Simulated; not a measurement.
System: zinc-blende AgI (metastable phase). Method: r²SCAN+SOC (plane waves, PAW).

Settings: plane-wave cutoff 560 eV, 10×10×10 k mesh, Fermi–Dirac smearing 0.01 eV, PAW data made under PBE.

The volume scan:

| V (Å³/atom) | E − E_lowest (meV/atom) | P (GPa) |
|---|---|---|
| 33.424 | 13.18 | 2.114 |
| 34.135 | 5.60 | 1.318 |
| 34.846 | 1.34 | 0.617 |
| 35.557 | 0.00 | -0.002 |
| 36.268 | 1.24 | -0.547 |
| 36.979 | 4.76 | -1.027 |
| 37.691 | 10.28 | -1.451 |

Question: What bulk modulus B0 and pressure derivative B′ does a third-order Birch–Murnaghan fit give?

Answer: V0 = 35.555 Å³/atom, B0 = 29.0 GPa, B′ = 5.3 (fit to the energies at full precision).

Measured, for comparison: equilibrium volume per atom 34.31 Å³/atom (temperature not stated, not corrected to a static lattice; as tabulated in Jana et al. (2018), arXiv:1803.03840). Computed (rounded) less measured: equilibrium volume per atom +3.6 %.

Static lattice: no zero-point or thermal effects.

The program is a code for electronic structure.
